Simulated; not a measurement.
Relaxed bulk YBRh$_{3}$:

```cif
data_structure
_symmetry_space_group_name_H-M 'P 1'
_symmetry_Int_Tables_number 1
_cell_length_a 4.2002
_cell_length_b 4.2002
_cell_length_c 4.2002
_cell_angle_alpha 90.000
_cell_angle_beta 90.000
_cell_angle_gamma 90.000
_cell_volume 74.10
loop_
_atom_site_label
_atom_site_type_symbol
_atom_site_fract_x
_atom_site_fract_y
_atom_site_fract_z
_atom_site_occupancy
Y1 Y 0.00000 0.00000 0.00000 1
B1 B 0.50000 0.50000 0.50000 1
Rh1 Rh 0.00000 0.50000 0.50000 1
Rh2 Rh 0.50000 0.00000 0.50000 1
Rh3 Rh 0.50000 0.50000 0.00000 1
```

Miller indices refer to the conventional cell of Pm-3m (No. 221), a = 4.200 Å, b = 4.200 Å, c = 4.200 Å, α = 90.00°, β = 90.00°, γ = 90.00°.

The (100) slab of 5 planes, 8.4 Å thick with 15 Å of vacuum as cut; outer planes YRh (top) and YRh (bottom).

Computed with an electronic-structure code, DFT PBE, scalar-relativistic, plane waves, PAW. Plane waves to 420 eV, a k mesh through Γ of 8×8×1 on the computed 12-atom cell and Gaussian smearing (0.10 eV); no spin polarisation. The cell repeats along c with a dipole correction in the vacuum.

The slab isn't stoichiometric (Y3B2Rh7), so its surface energy depends on the chemical potentials and isn't given.

Results for the relaxed slab:

- Work function: 3.77 eV

Relaxation lowers the energy by 0.055 J/m² a face; the largest move is 0.088 Å.

```tsv
plane (bottom to top)	atoms	spacing to next, bulk (Å)	relaxed (Å)	change (%)	rumpling (Å)
1	YRh	2.100	2.009	-4.3	0.009
2	BRh2	2.100	2.108	+0.4	0.010
3	YRh	2.100	2.108	+0.4	0.000
4	BRh2	2.100	2.009	-4.3	0.010
5	YRh				0.009
```

In some of the runs charge leaks into the vacuum, so their work functions can be off.

Cost: 7 of the runs behind this needed 0.82 s to 6.6 min of wall time each (median 7.2 s), on 1 to 8 threads (processor not recorded). Among them: PBE cell relaxation (5 atoms), 27 s on one thread; PBE single point (2 runs, 5 to 12 atoms), 5 to 60 s each on one thread; PBE relaxation (12 atoms), 6.6 min on one thread. Each time covers all that its run computed. The program was a development build.
